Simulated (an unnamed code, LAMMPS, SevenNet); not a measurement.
**Ladder of methods for the bulk modulus B0 of fcc Ca**

Reference value: 18.6 GPa (measured, corrected for temperature and zero-point phonon effects, sources range from 15.9 to 18.7; as tabulated in Levämäki et al. (2014), arXiv:1402.3671).

| level (code) | value (GPa) | cell (Å³/atom) |
|---|---|---|
| Lennard-Jones uff-vdw (LAMMPS) | 4.4 | 25.50 |
| SevenNet-0 (SevenNet) | 16.0 | 42.15 |
| PBE (unnamed code) | (withheld) | 42.20 |
| PBEsol-D3(BJ) (unnamed code) | 18.9 | 38.25 |
| r²SCAN (unnamed code) | 17.9 | 43.15 |

Problem. Complete the blanks.

Solution. 
- PBE (unnamed code), value (GPa): 17.4

Errors against the reference: Lennard-Jones uff-vdw -76 %, SevenNet-0 -14.0 %, PBE -6.5 %, PBEsol-D3(BJ) +1.6 %, r²SCAN -3.8 %.

Leaving aside Lennard-Jones uff-vdw, which can be fitted to such values or carry a doubt: With a margin of 14.8 % (twice that across the reference) picked here for doubts on the reference and the settings, these levels can't be ranked.

Lennard-Jones uff-vdw: this is a force field's van der Waals term alone, without bonds or charges. Each level is taken at its own relaxed cell. Cutoffs differ between the levels. The unnamed code's density-functional and Hartree–Fock values are scalar-relativistic unless marked +SOC, with PAW data made under PBE.

Machine-learned potentials (SevenNet-0) are trained on DFT data, which may include these solids.

Differences are worked out from the printed values.
